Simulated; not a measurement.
# N2 (singlet): from Hartree-Fock to the top rungs at distance N1–N2 = 1.089 Å, 6-31G, part 2 of 2

Gaussian basis; 6-31G, core rule «outside noble gas», up to 2 orbitals frozen. The steps go on from the part before.

## (9) CASSCF and MRCISD+Q, 2 electrons in 2 orbitals

The input, in.yaml:

```yaml
crystal:
  periodic: [false, false, false]
  atoms:
    - {symbol: N, position_ang: [0.000000, 0.000000, 0.000000]}
    - {symbol: N, position_ang: [0.000000, 0.000000, 1.089486]}
basis:
  gaussian: {orbitals: 6-31G}
correlation: {method: fic_mrcisd_q, electrons: outside_noble_gas, active_space: {window: {electrons: 2, orbitals: 2}}}
```

The run is started by

```sh
> dft run in.yaml --threads 1 --pin off --events-out ev --progress --plain --max-ram 2393MiB
```

The program printed:

```text
Functional definition: HF
  name "HF"
  cite "Fock, Z. Phys. 61, 126 (1930) doi:10.1007/BF01340294"
  parent pbe
  exchange = exact_x
  correlation = 0
268 factors; integrals over basis functions are off by at most 1.3e-4 eV
mean field evaluation 1: about -2962.2024 eV, gradient 8.7e0 eV
mean field evaluation 2: about -2962.2196 eV, gradient 8.8e0 eV
mean field evaluation 4: about -2962.4494 eV, gradient 2.5e-1 eV
mean field evaluation 8: about -2962.4492 eV, gradient 1.3e-6 eV
mean field -2962.44921799 eV, -108.8680007411 hartree, gradient 2.0e-6 eV, S^2 0.000000; 0 other end points of the search recorded, 0 dependent functions left out
reference -2962.44921799 eV, -108.8680007411 hartree; 7, 7 occupied and 11, 11 virtual orbitals, 268 factors
state -2963.40896378 eV, -108.9032707480 hartree
contracted CI cycle   1: correlation 0.00000000 eV, 0.0000000000 hartree, residual 2.00e1 eV
contracted CI cycle   2: correlation -4.57196495 eV, -0.1680166131 hartree, residual 4.09e0 eV
contracted CI cycle   3: correlation -4.82535146 eV, -0.1773283954 hartree, residual 1.15e0 eV
contracted CI cycle   4: correlation -4.84831881 eV, -0.1781724301 hartree, residual 3.20e-1 eV
contracted CI cycle   5: correlation -4.85011269 eV, -0.1782383540 hartree, residual 8.30e-2 eV
contracted CI cycle   6: correlation -4.85022640 eV, -0.1782425325 hartree, residual 2.08e-2 eV
contracted CI cycle   7: correlation -4.85023532 eV, -0.1782428605 hartree, residual 7.75e-3 eV
contracted CI cycle   8: correlation -4.85023661 eV, -0.1782429077 hartree, residual 2.93e-3 eV
contracted CI cycle   9: correlation -4.85023677 eV, -0.1782429137 hartree, residual 8.54e-4 eV
state -2963.40896378 eV, -108.9032707480 hartree; corrected -2968.60985081 eV, -109.0943998213 hartree
Total energy: -2968.60985081 eV, -109.0943998213 hartree
```

Wall time 0.33 s (1 thread of Arm Neoverse V1, shared host).

From the report: 2 determinants; active occupations 1.93, 0.07.

## (10) CASSCF and NEVPT2, 2 electrons in 2 orbitals

The input, in.yaml:

```yaml
crystal:
  periodic: [false, false, false]
  atoms:
    - {symbol: N, position_ang: [0.000000, 0.000000, 0.000000]}
    - {symbol: N, position_ang: [0.000000, 0.000000, 1.089486]}
basis:
  gaussian: {orbitals: 6-31G}
correlation: {method: sc_nevpt2, electrons: outside_noble_gas, active_space: {window: {electrons: 2, orbitals: 2}}}
```

Same command.

The program printed:

```text
Functional definition: HF
  name "HF"
  cite "Fock, Z. Phys. 61, 126 (1930) doi:10.1007/BF01340294"
  parent pbe
  exchange = exact_x
  correlation = 0
268 factors; integrals over basis functions are off by at most 1.3e-4 eV
mean field evaluation 1: about -2962.2024 eV, gradient 8.7e0 eV
mean field evaluation 2: about -2962.2196 eV, gradient 8.8e0 eV
mean field evaluation 4: about -2962.4494 eV, gradient 2.5e-1 eV
mean field evaluation 8: about -2962.4492 eV, gradient 1.3e-6 eV
mean field -2962.44921799 eV, -108.8680007411 hartree, gradient 2.0e-6 eV, S^2 0.000000; 0 other end points of the search recorded, 0 dependent functions left out
reference -2962.44921799 eV, -108.8680007411 hartree; 7, 7 occupied and 11, 11 virtual orbitals, 268 factors
state -2963.40896378 eV, -108.9032707480 hartree
state -2963.40896378 eV, -108.9032707480 hartree; corrected -2968.61324342 eV, -109.0945244972 hartree
Total energy: -2968.61324342 eV, -109.0945244972 hartree
```

Run time: 0.15 s. Hardware: 1 thread of Arm Neoverse V1, shared host.

From the report: 2 determinants; active occupations 1.93, 0.07.

## (11) CASSCF and MRCISD+Q, 10 electrons in 8 orbitals

The input, in.yaml:

```yaml
crystal:
  periodic: [false, false, false]
  atoms:
    - {symbol: N, position_ang: [0.000000, 0.000000, 0.000000]}
    - {symbol: N, position_ang: [0.000000, 0.000000, 1.089486]}
basis:
  gaussian: {orbitals: 6-31G}
correlation: {method: fic_mrcisd_q, electrons: outside_noble_gas, active_space: {window: {electrons: 10, orbitals: 8}, shells: [{species: "N", l: s, shell: 2}, {species: "N", l: p, shell: 2}]}}
```

Launched as before.

The program printed:

```text
Functional definition: HF
  name "HF"
  cite "Fock, Z. Phys. 61, 126 (1930) doi:10.1007/BF01340294"
  parent pbe
  exchange = exact_x
  correlation = 0
406 factors; integrals over basis functions are off by at most 2.0e-8 eV
mean field evaluation 1: about -2962.2024 eV, gradient 8.7e0 eV
mean field evaluation 2: about -2962.2197 eV, gradient 8.8e0 eV
mean field evaluation 4: about -2962.4494 eV, gradient 2.5e-1 eV
mean field evaluation 8: about -2962.4493 eV, gradient 1.3e-6 eV
mean field -2962.44932061 eV, -108.8680045121 hartree, gradient 2.0e-6 eV, S^2 0.000000; 0 other end points of the search recorded, 0 dependent functions left out
reference -2962.44932061 eV, -108.8680045121 hartree; 7, 7 occupied and 11, 11 virtual orbitals, 406 factors
state -2966.76954108 eV, -109.0267696862 hartree
contracted CI cycle   1: correlation 0.00000000 eV, 0.0000000000 hartree, residual 1.25e1 eV
contracted CI cycle   2: correlation -1.89343733 eV, -0.0695825385 hartree, residual 2.34e0 eV
contracted CI cycle   3: correlation -1.95647209 eV, -0.0718990232 hartree, residual 5.01e-1 eV
contracted CI cycle   4: correlation -1.95971546 eV, -0.0720182148 hartree, residual 1.11e-1 eV
contracted CI cycle   5: correlation -1.95987248 eV, -0.0720239853 hartree, residual 2.38e-2 eV
contracted CI cycle   6: correlation -1.95987861 eV, -0.0720242105 hartree, residual 4.21e-3 eV
contracted CI cycle   7: correlation -1.95987882 eV, -0.0720242182 hartree, residual 9.55e-4 eV
state -2966.76954108 eV, -109.0267696862 hartree; corrected -2968.78163878 eV, -109.1007129128 hartree
Total energy: -2968.78163878 eV, -109.1007129128 hartree
Checks for a lower state left out: starts, orbital_swaps
```

It took 1.4 s on 1 thread of Arm Neoverse V1, shared host.

From the report: 396 determinants; active occupations 2.00, 1.99, 1.98, 1.94, 1.94, 0.07, 0.07, 0.02.

## (12) CASSCF and NEVPT2, 10 electrons in 8 orbitals

The input, in.yaml:

```yaml
crystal:
  periodic: [false, false, false]
  atoms:
    - {symbol: N, position_ang: [0.000000, 0.000000, 0.000000]}
    - {symbol: N, position_ang: [0.000000, 0.000000, 1.089486]}
basis:
  gaussian: {orbitals: 6-31G}
correlation: {method: sc_nevpt2, electrons: outside_noble_gas, active_space: {window: {electrons: 10, orbitals: 8}, shells: [{species: "N", l: s, shell: 2}, {species: "N", l: p, shell: 2}]}}
```

Same command.

The program printed:

```text
Functional definition: HF
  name "HF"
  cite "Fock, Z. Phys. 61, 126 (1930) doi:10.1007/BF01340294"
  parent pbe
  exchange = exact_x
  correlation = 0
406 factors; integrals over basis functions are off by at most 2.0e-8 eV
mean field evaluation 1: about -2962.2024 eV, gradient 8.7e0 eV
mean field evaluation 2: about -2962.2197 eV, gradient 8.8e0 eV
mean field evaluation 4: about -2962.4494 eV, gradient 2.5e-1 eV
mean field evaluation 8: about -2962.4493 eV, gradient 1.3e-6 eV
mean field -2962.44932061 eV, -108.8680045121 hartree, gradient 2.0e-6 eV, S^2 0.000000; 0 other end points of the search recorded, 0 dependent functions left out
reference -2962.44932061 eV, -108.8680045121 hartree; 7, 7 occupied and 11, 11 virtual orbitals, 406 factors
state -2966.76954108 eV, -109.0267696862 hartree
state -2966.76954108 eV, -109.0267696862 hartree; corrected -2968.30598552 eV, -109.0832329778 hartree
Total energy: -2968.30598552 eV, -109.0832329778 hartree
Checks for a lower state left out: starts, orbital_swaps
```

Run time: 0.69 s. Hardware: 1 thread of Arm Neoverse V1, shared host.

From the report: 396 determinants; active occupations 2.00, 1.99, 1.98, 1.94, 1.94, 0.07, 0.07, 0.02.

## (13) Full CI

The input, in.yaml:

```yaml
crystal:
  periodic: [false, false, false]
  atoms:
    - {symbol: N, position_ang: [0.000000, 0.000000, 0.000000]}
    - {symbol: N, position_ang: [0.000000, 0.000000, 1.089486]}
basis:
  gaussian: {orbitals: 6-31G}
correlation: {method: fci, electrons: outside_noble_gas}
```

The command is unchanged.

The program printed:

```text
Functional definition: HF
  name "HF"
  cite "Fock, Z. Phys. 61, 126 (1930) doi:10.1007/BF01340294"
  parent pbe
  exchange = exact_x
  correlation = 0
406 factors; integrals over basis functions are off by at most 2.0e-8 eV
mean field evaluation 1: about -2962.2024 eV, gradient 8.7e0 eV
mean field evaluation 2: about -2962.2197 eV, gradient 8.8e0 eV
mean field evaluation 4: about -2962.4494 eV, gradient 2.5e-1 eV
mean field evaluation 8: about -2962.4493 eV, gradient 1.3e-6 eV
mean field -2962.44932061 eV, -108.8680045121 hartree, gradient 2.0e-6 eV, S^2 0.000000; 0 other end points of the search recorded, 0 dependent functions left out
2 core orbitals not correlated: weight in the atoms' cores, before any rotation towards them, 1.000 or more for the frozen orbitals, at most 0.000 for the correlated occupied ones
reference -2962.44932061 eV, -108.8680045121 hartree; 5, 5 occupied and 11, 11 virtual orbitals, 406 factors
state -2968.79194546 eV, -109.1010916763 hartree
Total energy: -2968.79194546 eV, -109.1010916763 hartree
```

Wall time 18 s (1 thread of Arm Neoverse V1, shared host); peak memory 0.27 GiB.

From the report: 2,388,528 determinants, symmetry Ag.

## (14) How many determinants matter

Natural occupations of the FCI state about the gap (report; correlated orbitals 1 to 10): 1.987, 1.974, 1.971, 1.927, 1.927, 0.074, 0.074, 0.021, 0.013, 0.010. The count of effectively unpaired electrons, Σ n²(2 − n)², is 0.09; a single determinant of this spin has 0.

## (15) The ladder

The yardstick is full CI for this spin, exact in this basis with these frozen cores. Rows without a time come out of other runs: HF, MP2 and CCSD of CCSD(T), CCSDT of CCSDT(Q), CASSCF and MRCISD of the multireference runs. The times of RCCSD(T) include forces.

Differences are taken before rounding.

```csv
method,energy from the lowest RHF (kcal/mol),from FCI (kcal/mol),time
RHF,0.00,+146.27,
RMP2,-146.73,-0.46,
CISD,-131.00,+15.27,0.18 s
RCCSD,-140.53,+5.74,
RCCSD(T),-145.15,+1.12,0.21 s
BCCD(T),-145.15,+1.12,0.21 s
RCCSDT,-145.12,+1.14,
CISDTQ,-145.35,+0.91,2 s
RCCSDT(Q),-146.31,-0.04,0.6 s
RCCSDTQ,-146.14,+0.12,4.3 s
CASSCF pair,-22.13,+124.13,
NEVPT2 pair,-142.15,+4.12,0.15 s
MRCISD pair,-133.98,+12.29,
MRCISD+Q pair,-142.07,+4.20,0.33 s
CASSCF valence,-99.63,+46.64,
NEVPT2 valence,-135.06,+11.21,0.69 s
MRCISD valence,-144.82,+1.44,
MRCISD+Q valence,-146.03,+0.24,1.4 s
FCI,-146.27,0,18 s
```

Among the levels timed on like hardware and quicker than the yardstick, those that no quicker one beats, quickest first: NEVPT2 pair (0.15 s, +4.12 kcal/mol); BCCD(T) (0.21 s, +1.12 kcal/mol); RCCSDT(Q) (0.6 s, -0.04 kcal/mol). Runs this short are mostly start-up, so their order is noise.

## (16) Summary of results

This closing draws on all 2 parts.

| quantity | value |
| --- | --- |
| FCI below the RHF energy | -6.3427 eV |
| RMP2 from FCI | -0.46 kcal/mol |
| RCCSD from FCI | +5.74 kcal/mol |
| RCCSD(T) from FCI | +1.12 kcal/mol |
| RCCSDT(Q) from FCI | -0.04 kcal/mol |
| NEVPT2 pair from FCI | +4.12 kcal/mol |
| MRCISD+Q pair from FCI | +4.20 kcal/mol |
| NEVPT2 valence from FCI | +11.21 kcal/mol |
| levels within 1 kcal/mol (43 meV) | RMP2, CISDTQ, RCCSDT(Q), RCCSDTQ, MRCISD+Q valence |
| T1 diagnostic | 0.012 |
| effectively unpaired electrons | 0.09 |

What this shows: RCCSD(T) misses by +1.12 kcal/mol, 0.8 % of the correlation energy. RMP2 falls below full CI, which methods that aren't variational can do. One determinant dominates. Of the multireference levels listed MRCISD+Q valence comes nearest in total energy (+0.24 kcal/mol), which doesn't show that its space is the better one. These misses are within one basis, not against nature.
